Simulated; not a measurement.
# LiH2+ (singlet): B2PLYP, RKS PBE0, RPA-PBE over a scan of the scale of all distances, cc-pVQZ, part 2 of 2

Gaussian basis; cc-pVQZ, all electrons in the functionals, frozen cores in the correlation of double hybrids and RPA. Earlier steps stand in the parts before.

### 15 RPA-PBE, 1.119

Contents of in.yaml:

```yaml
crystal:
  periodic: [false, false, false]
  atoms:
    - {symbol: Li, position_ang: [0.000000, 0.000000, -0.492060]}
    - {symbol: H, position_ang: [0.000000, 0.421994, 1.694241]}
    - {symbol: H, position_ang: [0.000000, -0.421994, 1.694241]}
basis:
  gaussian: {orbitals: cc-pVQZ}
total_charge: 1
hamiltonian: {xc: {name: PBE}}
correlation: {method: rpa, electrons: outside_noble_gas}
```

The run is started by

```
> dft run in.yaml --threads 1 --pin off --events-out ev --progress --plain --max-ram 2393MiB
```

What it wrote:

```text
Functional definition: PBE
  name "PBE"
  cite "Perdew, Burke & Ernzerhof, Phys. Rev. Lett. 77, 3865 (1996) doi:10.1103/PhysRevLett.77.3865"
  parent pbe
  parameter kappa = 0.804
  parameter beta = 0.06672455060314922
  exchange = pbe_x(kappa = kappa, mu = beta*pi^2/3)
  correlation = pbe_c(beta = beta)
636 factors; integrals over basis functions are off by at most 1.3e-3 eV
mean field evaluation 1: about -228.4516 eV, gradient 1.5e1 eV
mean field evaluation 2: about -228.4522 eV, gradient 1.5e1 eV
mean field evaluation 4: about -229.3745 eV, gradient 2.7e-1 eV
mean field evaluation 8: about -229.3748 eV, gradient 1.5e-3 eV
mean field -229.37477029 eV, -8.4293673323 hartree, gradient 4.0e-6 eV, S^2 0.000000; 0 other end points of the search recorded, 0 dependent functions left out
1 core orbitals not correlated: weight in the atoms' cores, before any rotation towards them, 1.000 or more for the frozen orbitals, at most 0.000 for the correlated occupied ones
reference -227.78463560 eV, -8.3709309602 hartree; 1, 1 occupied and 113, 113 virtual orbitals, 636 factors
Total energy: -229.97444995 eV, -8.4514051533 hartree
```

Wall time 1.4 s (1 thread of Intel Xeon at 2.60GHz, shared host).

From 1.000: +12.3 kJ/mol.

### 16 RPA-PBE, 1.295

Contents of in.yaml:

```yaml
crystal:
  periodic: [false, false, false]
  atoms:
    - {symbol: Li, position_ang: [0.000000, 0.000000, -0.569453]}
    - {symbol: H, position_ang: [0.000000, 0.488367, 1.960717]}
    - {symbol: H, position_ang: [0.000000, -0.488367, 1.960717]}
basis:
  gaussian: {orbitals: cc-pVQZ}
total_charge: 1
hamiltonian: {xc: {name: PBE}}
correlation: {method: rpa, electrons: outside_noble_gas}
```

Launched as before.

What it wrote:

```text
Functional definition: PBE
  name "PBE"
  cite "Perdew, Burke & Ernzerhof, Phys. Rev. Lett. 77, 3865 (1996) doi:10.1103/PhysRevLett.77.3865"
  parent pbe
  parameter kappa = 0.804
  parameter beta = 0.06672455060314922
  exchange = pbe_x(kappa = kappa, mu = beta*pi^2/3)
  correlation = pbe_c(beta = beta)
641 factors; integrals over basis functions are off by at most 1.1e-3 eV
mean field evaluation 1: about -228.0815 eV, gradient 1.3e1 eV
mean field evaluation 2: about -228.0801 eV, gradient 1.3e1 eV
mean field evaluation 4: about -228.8815 eV, gradient 2.5e-1 eV
mean field evaluation 8: about -228.8817 eV, gradient 1.3e-3 eV
mean field -228.88170933 eV, -8.4112476763 hartree, gradient 6.5e-6 eV, S^2 0.000000; 0 other end points of the search recorded, 0 dependent functions left out
1 core orbitals not correlated: weight in the atoms' cores, before any rotation towards them, 1.000 or more for the frozen orbitals, at most 0.000 for the correlated occupied ones
reference -227.20899378 eV, -8.3497765137 hartree; 1, 1 occupied and 113, 113 virtual orbitals, 641 factors
Total energy: -229.47042931 eV, -8.4328827366 hartree
```

It took 1.6 s on 1 thread of Intel Xeon at 2.60GHz, shared host.

From 1.000: +60.9 kJ/mol.

### 17 RPA-PBE, 1.490

Contents of in.yaml:

```yaml
crystal:
  periodic: [false, false, false]
  atoms:
    - {symbol: Li, position_ang: [0.000000, 0.000000, -0.655200]}
    - {symbol: H, position_ang: [0.000000, 0.561904, 2.255960]}
    - {symbol: H, position_ang: [0.000000, -0.561904, 2.255960]}
basis:
  gaussian: {orbitals: cc-pVQZ}
total_charge: 1
hamiltonian: {xc: {name: PBE}}
correlation: {method: rpa, electrons: outside_noble_gas}
```

Launched as before.

What it wrote:

```text
Functional definition: PBE
  name "PBE"
  cite "Perdew, Burke & Ernzerhof, Phys. Rev. Lett. 77, 3865 (1996) doi:10.1103/PhysRevLett.77.3865"
  parent pbe
  parameter kappa = 0.804
  parameter beta = 0.06672455060314922
  exchange = pbe_x(kappa = kappa, mu = beta*pi^2/3)
  correlation = pbe_c(beta = beta)
639 factors; integrals over basis functions are off by at most 9.4e-4 eV
mean field evaluation 1: about -227.4840 eV, gradient 1.2e1 eV
mean field evaluation 2: about -227.4837 eV, gradient 1.2e1 eV
mean field evaluation 4: about -228.1692 eV, gradient 2.0e-1 eV
mean field evaluation 8: about -228.1692 eV, gradient 1.0e-3 eV
mean field -228.16923834 eV, -8.3850648504 hartree, gradient 5.8e-6 eV, S^2 0.000000; 0 other end points of the search recorded, 0 dependent functions left out
1 core orbitals not correlated: weight in the atoms' cores, before any rotation towards them, 1.000 or more for the frozen orbitals, at most 0.000 for the correlated occupied ones
reference -226.38613506 eV, -8.3195370135 hartree; 1, 1 occupied and 113, 113 virtual orbitals, 639 factors
Total energy: -228.75197373 eV, -8.4064799808 hartree
```

It took 1.4 s on 1 thread of Intel Xeon at 2.60GHz, shared host.

From 1.000: +130.3 kJ/mol.

### 18 RPA-PBE, 1.763

Contents of in.yaml:

```yaml
crystal:
  periodic: [false, false, false]
  atoms:
    - {symbol: Li, position_ang: [0.000000, 0.000000, -0.775247]}
    - {symbol: H, position_ang: [0.000000, 0.664857, 2.669301]}
    - {symbol: H, position_ang: [0.000000, -0.664857, 2.669301]}
basis:
  gaussian: {orbitals: cc-pVQZ}
total_charge: 1
magnetization: {spin_polarized: true, initial_magnetization: 0}
hamiltonian: {xc: {name: PBE}}
correlation: {method: rpa, electrons: outside_noble_gas}
```

Same command.

What it wrote:

```text
Functional definition: PBE
  name "PBE"
  cite "Perdew, Burke & Ernzerhof, Phys. Rev. Lett. 77, 3865 (1996) doi:10.1103/PhysRevLett.77.3865"
  parent pbe
  parameter kappa = 0.804
  parameter beta = 0.06672455060314922
  exchange = pbe_x(kappa = kappa, mu = beta*pi^2/3)
  correlation = pbe_c(beta = beta)
637 factors; integrals over basis functions are off by at most 1.3e-3 eV
mean field evaluation 1: about -226.5956 eV, gradient 7.1e0 eV
mean field evaluation 2: about -226.5945 eV, gradient 7.1e0 eV
mean field evaluation 4: about -227.1473 eV, gradient 9.3e-2 eV
mean field evaluation 8: about -227.1471 eV, gradient 5.4e-4 eV
mean field -227.14712806 eV, -8.3475029904 hartree, gradient 5.1e-6 eV, S^2 0.000000; 0 other end points of the search recorded, 0 dependent functions left out
1 core orbitals not correlated: weight in the atoms' cores, before any rotation towards them, 1.000 or more for the frozen orbitals, at most 0.000 for the correlated occupied ones
reference -225.18303968 eV, -8.2753240738 hartree; 1, 1 occupied and 113, 113 virtual orbitals, 637 factors
Total energy: -227.74103513 eV, -8.3693286727 hartree
```

Run time: 1.9 s. Hardware: 1 thread of Intel Xeon at 2.60GHz, shared host.

From the report: ⟨S²⟩ of the determinant 0.000 (pure singlet: 0.00).

From 1.000: +227.8 kJ/mol.

### 19 RPA-PBE, 2.038

Contents of in.yaml:

```yaml
crystal:
  periodic: [false, false, false]
  atoms:
    - {symbol: Li, position_ang: [0.000000, 0.000000, -0.896173]}
    - {symbol: H, position_ang: [0.000000, 0.768564, 3.085669]}
    - {symbol: H, position_ang: [0.000000, -0.768564, 3.085669]}
basis:
  gaussian: {orbitals: cc-pVQZ}
total_charge: 1
magnetization: {spin_polarized: true, initial_magnetization: 0}
hamiltonian: {xc: {name: PBE}}
correlation: {method: rpa, electrons: outside_noble_gas}
```

Launched as before.

What it wrote, shortened:

```text
Functional definition: PBE
  name "PBE"
  cite "Perdew, Burke & Ernzerhof, Phys. Rev. Lett. 77, 3865 (1996) doi:10.1103/PhysRevLett.77.3865"
  parent pbe
[...]
635 factors; integrals over basis functions are off by at most 1.5e-3 eV
[...]
mean field -226.21894897 eV, -8.3133930380 hartree, gradient 1.8e-7 eV, S^2 0.000000; 2 other end points of the search recorded, 0 dependent functions left out
1 core orbitals not correlated: weight in the atoms' cores, before any rotation towards them, 1.000 or more for the frozen orbitals, at most 0.000 for the correlated occupied ones
reference -224.04761658 eV, -8.2335980445 hartree; 1, 1 occupied and 113, 113 virtual orbitals, 635 factors
Total energy: -226.84990022 eV, -8.3365800687 hartree
```

Wall time 2.9 s (1 thread of Intel Xeon at 2.60GHz, shared host).

From the report: ⟨S²⟩ of the determinant 0.000 (pure singlet: 0.00).

From 1.000: +313.8 kJ/mol.

### 20 RPA-PBE, 2.440

Contents of in.yaml:

```yaml
crystal:
  periodic: [false, false, false]
  atoms:
    - {symbol: Li, position_ang: [0.000000, 0.000000, -1.072945]}
    - {symbol: H, position_ang: [0.000000, 0.920165, 3.694324]}
    - {symbol: H, position_ang: [0.000000, -0.920165, 3.694324]}
basis:
  gaussian: {orbitals: cc-pVQZ}
total_charge: 1
magnetization: {spin_polarized: true, initial_magnetization: 0}
hamiltonian: {xc: {name: PBE}}
correlation: {method: rpa, electrons: outside_noble_gas}
```

Launched as before.

What it wrote, shortened:

```text
Functional definition: PBE
  name "PBE"
  cite "Perdew, Burke & Ernzerhof, Phys. Rev. Lett. 77, 3865 (1996) doi:10.1103/PhysRevLett.77.3865"
  parent pbe
[...]
631 factors; integrals over basis functions are off by at most 1.0e-3 eV
[...]
mean field -225.26238778 eV, -8.2782400625 hartree, gradient 3.3e-6 eV, S^2 0.495762; 2 other end points of the search recorded, 0 dependent functions left out
1 core orbitals not correlated: weight in the atoms' cores, before any rotation towards them, 1.000 or more for the frozen orbitals, at most 0.000 for the correlated occupied ones
reference -223.84973002 eV, -8.2263258476 hartree; 1, 1 occupied and 113, 113 virtual orbitals, 631 factors
Total energy: -225.68975009 eV, -8.2939453376 hartree
```

It took 2.9 s on 1 thread of Intel Xeon at 2.60GHz, shared host.

From the report: ⟨S²⟩ of the determinant 0.496 (pure singlet: 0.00).

From 1.000: +425.7 kJ/mol.

### 21 The comparison

It comes from earlier runs at the same points. Energies in kJ/mol, counted from 1.000; blanks weren't run or aren't comparable.

| level | 0.864 | 1.000 | 1.119 | 1.295 | 1.490 | 1.763 | 2.038 | 2.440 |
| --- | --- | --- | --- | --- | --- | --- | --- | --- |
| UCCSD(T) | 30.3 | 0.0 | 13.0 | 62.3 | 131.7 | 227.6 | 309.1 | 393.4 |
| B2PLYP | 28.2 | 0.0 | 14.8 | 67.1 | 140.7 | 245.4 | 347.4 | 427.8 |
| RKS PBE0 | 30.6 | 0.0 | 13.1 | 63.4 | 135.6 | 239.6 | 335.0 | 450.8 |
| RPA-PBE | 30.9 | 0.0 | 12.3 | 60.9 | 130.3 | 227.8 | 313.8 | 425.7 |

Largest miss and mean time a point (UCCSD(T) took 29 s a point; shared hosts):

| level | largest miss (kJ/mol) | where | time a point |
| --- | --- | --- | --- |
| B2PLYP | +38.2 | 2.038 | 2.1 s |
| RKS PBE0 | +57.4 | 2.440 | 0.63 s |
| RPA-PBE | +32.3 | 2.440 | 1.9 s |

### 22 Results

The summary covers parts 1 to 2.

```
                  quantity                 value
span of the UCCSD(T) curve          393.4 kJ/mol
      largest miss, B2PLYP  +38.2 kJ/mol (2.038)
    largest miss, RKS PBE0  +57.4 kJ/mol (2.440)
     largest miss, RPA-PBE  +32.3 kJ/mol (2.440)
```

In words: Misses are known at 7 of 7 points at best, and only functionals with that many are ranked. Of the functionals, RPA-PBE keep the smallest largest miss at the points compared (at most 32.3 kJ/mol) and RKS PBE0 strays most (57.4 kJ/mol, at 2.440). B2PLYP, RPA-PBE clearly break the spin symmetry at some points (⟨S²⟩ up to 0.71 above the pure value), so energy there is bought with a mixed spin. Functionals and the yardstick converge differently with the basis, so part of each miss in cc-pVQZ is the basis. 
